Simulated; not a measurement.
With the unnamed program at the PBE+D3(BJ) level (PAW), ZrSe$_{2}$ in the CdI2 type structure (P-3m1) relaxes to a = 3.736 Å, c = 6.035 Å. Zr has 6 nearest neighbours from 2.68 Å (octahedral); Se has 3 nearest neighbours from 2.68 Å (trigonal pyramidal). Its formation energy from the elements is -1.34 eV/atom, with no fitted shifts.

Electronic character: no gap, with almost no states at the Fermi level (zero-gap or semimetallic). HSE06 on the same cell gives 0.62 eV (a hybrid on a coarse mesh can open a false gap in a semimetal). Gap from PBE+D3(BJ) with spin–orbit coupling: none (metallic).

An equation-of-state fit gives a bulk modulus of 315 kbar. The relaxed-ion elastic constants in GPa are C11 = 109, C12 = 21.5, C13 = 9.5, C14 = -4.4, C33 = 48.5, C44 = 14.9. The elastic constants imply a Debye temperature near 244 K. The highest mode at Γ lies at 250 cm^-1. Bader charges are Zr +1.88, Se -0.94 e.

Measured, for comparison: gap (eV) 1.18 [fundamental, indirect; temperature not stated; sources disagree; as given in Miłosz Rybak, Tomasz Woźniak, Magdalena Birowska et al., Nanomaterials (2022), arXiv:2210.12074] against 0.00 (0.00 with spin–orbit coupling); a (Å) 3.770 [temperature not stated; as given in Torbjörn Björkman, The Journal of Chemical Physics (2014), arXiv:1406.2436] against 3.736; c (Å) 6.122 [temperature not stated; as given in Torbjörn Björkman, The Journal of Chemical Physics (2014), arXiv:1406.2436] against 6.035. The calculation is for a static lattice.

The cell was relaxed with PBE+D3(BJ) under the symmetry of its start; of distortions, only those at the zone centre were tested. The run is not spin-polarised. As this level gives no gap, shear constants depend on the k-mesh and smearing (Fermi–Dirac, 0.1 eV here). As this level gives no gap, phonon frequencies hold no LO–TO term and depend on the k-mesh and smearing (Fermi–Dirac, 0.1 eV here). The references are the lowest solids computed at this level, not always the standard phases. Scalar-relativistic: spin–orbit coupling is off unless named, which matters more the heavier the elements.

Potentials: the later of the program's two PAW sets.
